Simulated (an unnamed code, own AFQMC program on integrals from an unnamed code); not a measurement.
# CH4Si (singlet): AFQMC on the coupled-cluster ladder at scale of all distances = 1.308, 6-31G, part 2 of 2

unnamed code, Gaussian basis, and an in-house AFQMC program on its integrals; all values are calculated; 6-31G, frozen cores. The steps go on from the part before.

### Step 11. UHF

File in.yaml:

```yaml
crystal:
  periodic: [false, false, false]
  atoms:
    - {symbol: Si, position_ang: [0.000000, 0.000000, 0.693095]}
    - {symbol: C, position_ang: [0.000000, 0.000000, -1.528909]}
    - {symbol: H, position_ang: [0.000000, 1.627748, 1.736538]}
    - {symbol: H, position_ang: [0.000000, -1.627748, 1.736538]}
    - {symbol: H, position_ang: [0.000000, 1.200051, -2.283518]}
    - {symbol: H, position_ang: [0.000000, -1.200051, -2.283518]}
basis:
  gaussian: {orbitals: 6-31G}
magnetization: {spin_polarized: true, initial_magnetization: 0}
hamiltonian: {xc: hf}
output: {orbitals: {seedname: orbitals}}
```

On the command line:

```bash
dft run in.yaml --threads 1 --pin off --events-out ev --progress --plain --max-ram 1382MiB
```

Output:

```text
Functional definition: HF
  name "HF"
  cite "Fock, Z. Phys. 61, 126 (1930) doi:10.1007/BF01340294"
  parent pbe
  exchange = exact_x
  correlation = 0
395 factors; integrals over basis functions are off by at most 2.9e-4 eV
mean field evaluation 1: about -8943.7351 eV, gradient 1.1e1 eV
mean field evaluation 2: about -8943.7341 eV, gradient 1.1e1 eV
mean field evaluation 4: about -8944.7236 eV, gradient 1.5e0 eV
mean field evaluation 8: about -8944.7709 eV, gradient 1.2e-2 eV
mean field evaluation 16: about -8946.2070 eV, gradient 1.8e0 eV
mean field evaluation 32: about -8946.2855 eV, gradient 1.4e0 eV
mean field evaluation 64: about -8945.3731 eV, gradient 5.4e0 eV
mean field evaluation 96: about -8940.1560 eV, gradient 6.2e0 eV
mean field evaluation 128: about -8944.7709 eV, gradient 5.7e-3 eV
mean field -8946.33602314 eV, -328.7717848060 hartree, gradient 1.6e-5 eV, S^2 1.051372; 4 other end points of the search recorded, 0 dependent functions left out
reference -8946.33602314 eV, -328.7717848060 hartree; 12, 12 occupied and 18, 18 virtual orbitals, 395 factors
Total energy: -8946.33602314 eV, -328.7717848060 hartree
```

Run time: 0.54 s. Hardware: 1 thread of Arm Neoverse V1, shared host.

From the report: ⟨S²⟩ of the determinant 1.051 (pure singlet: 0.00). The determinant is far from a pure spin state, so its energy mixes those of several spin states (harmless only where they are near-degenerate, as at dissociation).

### Step 12. CCSD(T) on UHF

in.yaml, as its differences from that of step 11:

```diff
@@ -12,3 +12,2 @@
 magnetization: {spin_polarized: true, initial_magnetization: 0}
-hamiltonian: {xc: hf}
-output: {orbitals: {seedname: orbitals}}
+correlation: {method: ccsd_t, electrons: outside_noble_gas, hamiltonian_folder: ham}
```

Same command.

Output:

```text
Functional definition: HF
  name "HF"
  cite "Fock, Z. Phys. 61, 126 (1930) doi:10.1007/BF01340294"
  parent pbe
  exchange = exact_x
  correlation = 0
395 factors; integrals over basis functions are off by at most 2.9e-4 eV
mean field evaluation 1: about -8943.7351 eV, gradient 1.1e1 eV
mean field evaluation 2: about -8943.7341 eV, gradient 1.1e1 eV
mean field evaluation 4: about -8944.7236 eV, gradient 1.5e0 eV
mean field evaluation 8: about -8944.7709 eV, gradient 1.2e-2 eV
mean field evaluation 16: about -8944.8744 eV, gradient 7.0e-1 eV
mean field evaluation 32: about -8946.3344 eV, gradient 2.0e-1 eV
mean field evaluation 64: about -8944.9139 eV, gradient 4.0e-2 eV
mean field evaluation 96: about -8946.2863 eV, gradient 7.7e-1 eV
mean field evaluation 128: about -8946.1809 eV, gradient 1.5e0 eV
mean field evaluation 160: about -8944.4640 eV, gradient 3.3e0 eV
mean field evaluation 192: about -8942.3925 eV, gradient 9.6e0 eV
mean field evaluation 224: about -8945.7873 eV, gradient 3.4e0 eV
mean field evaluation 256: about -8941.9872 eV, gradient 4.6e-2 eV
mean field evaluation 288: about -8942.2610 eV, gradient 2.3e0 eV
mean field evaluation 320: about -8939.1876 eV, gradient 2.7e1 eV
mean field evaluation 352: about -8946.3239 eV, gradient 2.8e-1 eV
mean field evaluation 384: about -8941.0311 eV, gradient 9.8e0 eV
mean field evaluation 416: about -8944.9123 eV, gradient 5.4e-4 eV
mean field -8946.33602314 eV, -328.7717848060 hartree, gradient 2.8e-6 eV, S^2 1.051373; 13 other end points of the search recorded, 0 dependent functions left out
determinant -8946.33602314 eV, -328.7717848060 hartree, with singles and doubles -8951.65848908 eV, -328.9673818216 hartree
determinant -8944.91226645 eV, -328.7194627128 hartree, with singles and doubles -8949.91833863 eV, -328.9034324720 hartree
determinant -8944.77085897 eV, -328.7142660838 hartree, with singles and doubles -8951.80982941 eV, -328.9729434763 hartree
6 core orbitals not correlated: weight in the atoms' cores, before any rotation towards them, 1.000 or more for the frozen orbitals, at most 0.000 for the correlated occupied ones
reference -8946.33602314 eV, -328.7717848060 hartree; 6, 6 occupied and 18, 18 virtual orbitals, 395 factors
second order -3.80997360 eV of doubles, -0.00000000 eV of singles
cycle   1  -5.32345283 eV  change   -9.9e-4 eV  update   1.3e-2
cycle   2  -5.35027871 eV  change   -2.7e-2 eV  update   1.2e-2
cycle   3  -5.37362482 eV  change   -2.3e-2 eV  update   8.1e-3
cycle   4  -5.40739562 eV  change   -3.4e-2 eV  update   5.2e-3
cycle   5  -5.42222715 eV  change   -1.5e-2 eV  update   1.7e-3
cycle   6  -5.42728012 eV  change   -5.1e-3 eV  update   6.5e-4
cycle   7  -5.42732939 eV  change   -4.9e-5 eV  update   2.4e-4
cycle   8  -5.42741712 eV  change   -8.8e-5 eV  update   1.0e-4
cycle   9  -5.42750979 eV  change   -9.3e-5 eV  update   4.1e-5
cycle  10  -5.42748787 eV  change    2.2e-5 eV  update   1.5e-5
cycle  11  -5.42751075 eV  change   -2.3e-5 eV  update   6.4e-6
cycle  12  -5.42751847 eV  change   -7.7e-6 eV  update   2.8e-6
perturbative correction -0.22945362 eV, -0.0084322650 hartree
WARN: the results are in doubt because among natural orbitals full CI differs from the method by -0.082 eV
Total energy: -8951.99299523 eV, -328.9796746959 hartree
In doubt: among natural orbitals full CI differs from the method by -0.082 eV
```

Wall time 2 s (1 thread of Arm Neoverse V1, shared host).

From the report: ⟨S²⟩ of the determinant 1.051 (pure singlet: 0.00); correlation -5.6570 eV; T1 0.067; largest double amplitude 0.27. The determinant is far from a pure spin state, so its energy mixes those of several spin states (harmless only where they are near-degenerate, as at dissociation). Mind the lines of doubt at the end of the log.

This run also writes the integrals to the folder ham.

### Step 13. CCSDT(Q) on UHF

in.yaml, as its differences from that of step 12:

```diff
@@ -12,2 +12,2 @@
 magnetization: {spin_polarized: true, initial_magnetization: 0}
-correlation: {method: ccsd_t, electrons: outside_noble_gas, hamiltonian_folder: ham}
+correlation: {method: ccsdt_q, electrons: outside_noble_gas}
```

The command is unchanged.

Output:

```text
Functional definition: HF
  name "HF"
  cite "Fock, Z. Phys. 61, 126 (1930) doi:10.1007/BF01340294"
  parent pbe
  exchange = exact_x
  correlation = 0
689 factors; integrals over basis functions are off by at most 7.8e-8 eV
mean field evaluation 1: about -8943.7350 eV, gradient 1.1e1 eV
mean field evaluation 2: about -8943.7341 eV, gradient 1.1e1 eV
mean field evaluation 4: about -8944.7237 eV, gradient 1.5e0 eV
mean field evaluation 8: about -8944.7709 eV, gradient 1.2e-2 eV
mean field evaluation 16: about -8944.8745 eV, gradient 7.0e-1 eV
mean field evaluation 32: about -8946.3345 eV, gradient 2.0e-1 eV
mean field evaluation 64: about -8944.9028 eV, gradient 5.6e-1 eV
mean field evaluation 96: about -8946.0040 eV, gradient 2.1e0 eV
mean field evaluation 128: about -8946.0163 eV, gradient 2.3e0 eV
mean field evaluation 160: about -8943.9441 eV, gradient 5.9e0 eV
mean field evaluation 192: about -8944.9124 eV, gradient 3.6e-4 eV
mean field evaluation 224: about -8944.8136 eV, gradient 5.5e0 eV
mean field evaluation 256: about -8941.9867 eV, gradient 1.1e-1 eV
mean field evaluation 288: about -8942.1723 eV, gradient 1.8e0 eV
mean field evaluation 320: about -8944.9124 eV, gradient 1.3e-6 eV
mean field evaluation 352: about -8946.3086 eV, gradient 3.9e-1 eV
mean field evaluation 384: about -8939.3006 eV, gradient 1.7e1 eV
mean field evaluation 416: about -8944.9124 eV, gradient 1.7e-3 eV
mean field -8946.33610455 eV, -328.7717877977 hartree, gradient 2.0e-6 eV, S^2 1.051358; 13 other end points of the search recorded, 0 dependent functions left out
determinant -8946.33610455 eV, -328.7717877977 hartree, with singles and doubles -8951.65854541 eV, -328.9673838916 hartree
determinant -8944.91240249 eV, -328.7194677122 hartree, with singles and doubles -8949.91845186 eV, -328.9034366331 hartree
determinant -8944.77094902 eV, -328.7142693930 hartree, with singles and doubles -8951.80987850 eV, -328.9729452802 hartree
6 core orbitals not correlated: weight in the atoms' cores, before any rotation towards them, 1.000 or more for the frozen orbitals, at most 0.000 for the correlated occupied ones
reference -8946.33610455 eV, -328.7717877977 hartree; 6, 6 occupied and 18, 18 virtual orbitals, 689 factors
second order -3.81004258 eV of doubles, -0.00000000 eV of singles
cycle   1  -4.51614465 eV  change   -7.1e-1 eV  update   1.1e-1
cycle   2  -5.15503992 eV  change   -6.4e-1 eV  update   6.5e-2
cycle   3  -5.41638920 eV  change   -2.6e-1 eV  update   4.3e-2
cycle   4  -5.47764194 eV  change   -6.1e-2 eV  update   2.7e-2
cycle   5  -5.52972624 eV  change   -5.2e-2 eV  update   2.1e-2
cycle   6  -5.57865494 eV  change   -4.9e-2 eV  update   1.8e-2
cycle   7  -5.63657770 eV  change   -5.8e-2 eV  update   1.6e-2
cycle   8  -5.74244282 eV  change   -1.1e-1 eV  update   1.3e-2
cycle   9  -5.79812536 eV  change   -5.6e-2 eV  update   8.6e-3
cycle  10  -5.81693330 eV  change   -1.9e-2 eV  update   5.6e-3
cycle  11  -5.83789353 eV  change   -2.1e-2 eV  update   2.9e-3
cycle  12  -5.83489944 eV  change    3.0e-3 eV  update   1.5e-3
cycle  13  -5.83595389 eV  change   -1.1e-3 eV  update   8.2e-4
cycle  14  -5.83722325 eV  change   -1.3e-3 eV  update   4.2e-4
cycle  15  -5.83605202 eV  change    1.2e-3 eV  update   2.3e-4
cycle  16  -5.83606417 eV  change   -1.2e-5 eV  update   1.2e-4
cycle  17  -5.83605322 eV  change    1.1e-5 eV  update   7.1e-5
cycle  18  -5.83613145 eV  change   -7.8e-5 eV  update   4.0e-5
cycle  19  -5.83622660 eV  change   -9.5e-5 eV  update   2.0e-5
cycle  20  -5.83624217 eV  change   -1.6e-5 eV  update   9.7e-6
cycle  21  -5.83625057 eV  change   -8.4e-6 eV  update   5.8e-6
cycle  22  -5.83625584 eV  change   -5.3e-6 eV  update   3.3e-6
cycle  23  -5.83625329 eV  change    2.6e-6 eV  update   1.7e-6
cycle  24  -5.83625393 eV  change   -6.4e-7 eV  update   1.0e-6
perturbative correction -0.06331433 eV, -0.0023267587 hartree
Total energy: -8952.23567280 eV, -328.9885929322 hartree
```

Run time: 9.5 s. Hardware: 1 thread of Arm Neoverse V1, shared host.

From the report: ⟨S²⟩ of the determinant 1.051 (pure singlet: 0.00); correlation -5.8996 eV; T1 0.098; largest double amplitude 0.49. The determinant is far from a pure spin state, so its energy mixes those of several spin states (harmless only where they are near-degenerate, as at dissociation).

### Step 14. Phaseless AFQMC, CISD trial on UHF

It reads the integrals that the CCSD(T) run on this determinant wrote.

On the command line:

```bash
afqmc ham --method phaseless --trial cisd --walkers 70 --populations 1 --least-time 40 --time-step 0.005 --steps-per-block 50 --equilibration-blocks 40 --max-blocks 300 --target-error 0.00084 --factor-cut 1e-05 --start spin_pure --seed 2392 --release-times 0.24,0.51,0.99,1.62,2.4 --release-step 0.03 --release-every 4 --taylor-order 6
```

Output:

```text
orbitals 24  electrons 6 6  factors 161 of 395
reference energy -328.77178481 Eh
CCSD correlation -0.19945779 Eh in 17 cycles, weight of the determinant in the CISD state 0.6966
energy of the start -328.914425 Eh
 block  time / (1/Eh)  mean weight  energy / Eh
     1     0.250  1.0012  -328.929900
     2     0.500  1.0015  -328.943905
     3     0.750  1.0006  -328.954147
     4     1.000  0.9989  -328.961090
     5     1.250  1.0000  -328.962040
     6     1.500  1.0002  -328.969876
     7     1.750  1.0004  -328.973662
     8     2.000  1.0003  -328.977278
     9     2.250  0.9989  -328.998766
    10     2.500  1.0002  -329.006929
    17     4.250  1.0009  -328.987135
    25     6.250  1.0002  -328.977292
    33     8.250  0.9998  -328.981545
    41    10.250  0.9996  -328.980750
    49    12.250  0.9973  -328.974992
    57    14.250  1.0001  -328.984037
    65    16.250  0.9897  -328.979007
    73    18.250  1.0011  -328.970686
    81    20.250  0.9996  -329.009740
    89    22.250  0.9979  -328.984081
    97    24.250  0.9995  -328.996098
   105    26.250  0.9988  -328.995002
   113    28.250  0.9992  -328.997571
   121    30.250  1.0009  -328.962552
   129    32.250  1.0013  -328.972747
   137    34.250  1.0000  -328.985898
   145    36.250  0.9991  -328.979686
   153    38.250  0.9992  -328.993299
   161    40.250  0.9992  -329.009126
   169    42.250  1.0016  -328.978677
   177    44.250  0.9997  -328.975128
   185    46.250  1.0000  -328.988305
   193    48.250  1.0005  -328.993362
   201    50.250  0.9990  -328.987508
   209    52.250  1.0004  -328.975802
   217    54.250  1.0001  -328.985048
   225    56.250  1.0010  -329.001901
   233    58.250  1.0010  -328.986074
   241    60.250  0.9979  -328.978671
   249    62.250  0.9994  -329.011806
   257    64.250  1.0017  -328.986038
   265    66.250  0.9992  -328.982427
   273    68.250  1.0001  -328.992306
   281    70.250  0.9985  -328.994248
   289    72.250  1.0013  -328.985172
   297    74.250  0.9994  -328.981405
   305    76.250  1.0009  -329.005367
   313    78.250  1.0000  -328.987274
   321    80.250  1.0015  -328.986925
   329    82.250  1.0000  -328.986457
   337    84.250  1.0014  -328.976984
blocks merged  error / Eh  count
     1  0.000600  300
     2  0.000772  150
     4  0.000943  75
     8  0.001174  37
    16  0.001309  18
    32  0.001294  9
released: time / (1/Eh)  energy / Eh  error  mean overlap
  0.24  -328.987256  0.001645  0.9937
  0.51  -328.987336  0.001225  0.9943
  0.99  -328.988259  0.001476  0.9976
  1.62  -328.989055  0.001172  0.9922
  2.40  -328.990558  0.000975  0.9826
energy -328.987200 +/- 0.001309 Eh
```

Energy -8952.1978 ± 0.0356 eV. Caveats: constraint bias not in the error; error above the target; large difference.

### Step 15. All levels side by side

On the RHF determinant, counted from CCSDT(Q) (a yardstick, not exact):

```
                                              level  energy (eV)  from CCSDT(Q) (kcal/mol)  statistical error (kcal/mol)
                                                 HF   -8944.7709                   +172.21                                       
                                                MP2   -8950.6751                    +36.06                                       
                                               CCSD   -8951.8109                     +9.87                                       
                                            CCSD(T)   -8952.1929                     +1.06                                       
                                           CCSDT(Q)   -8952.2388                      0.00                                       
Phaseless AFQMC, CISD trial, step 0.005, 70 walkers   -8952.1194                     +2.75                          0.79
```

On the UHF determinant, counted from CCSDT(Q) (a yardstick, not exact):

```
                                              level  energy (eV)  from CCSDT(Q) (kcal/mol)  statistical error (kcal/mol)
                                                 HF   -8946.3360                   +136.05                                       
                                                MP2   -8950.1460                    +48.19                                       
                                               CCSD   -8951.7635                    +10.89                                       
                                            CCSD(T)   -8951.9930                     +5.60                                       
                                           CCSDT(Q)   -8952.2357                      0.00                                       
Phaseless AFQMC, CISD trial, step 0.005, 70 walkers   -8952.1978                     +0.87                          0.82
```

The functionals' totals stand on their own zeros and serve differences with other points: PBE -8965.450 eV; r2SCAN -8969.290 eV; PBE0 -8965.745 eV; B3LYP -8971.323 eV; wB97M-V -8968.725 eV; B2PLYP -8964.641 eV.

### Step 16. Summary of results

This closing draws on all 2 parts.

| quantity | value |
| --- | --- |
| CCSD(T) on RHF from CCSDT(Q) | +1.06 kcal/mol |
| Phaseless AFQMC, CISD trial on RHF from CCSDT(Q) | +2.75 ± 0.79 kcal/mol |
| CCSD(T) on UHF from CCSDT(Q) | +5.60 kcal/mol |
| Phaseless AFQMC, CISD trial on UHF from CCSDT(Q) | +0.87 ± 0.82 kcal/mol |

On RHF the phaseless walk with the CISD trial lies +2.75 kcal/mol from CCSDT(Q), 3 times its error bar. On UHF the phaseless walk with the CISD trial lies +0.87 kcal/mol from CCSDT(Q), within three error bars. Error bars are statistical and leave out the constraint, the time step and what remains of the start.
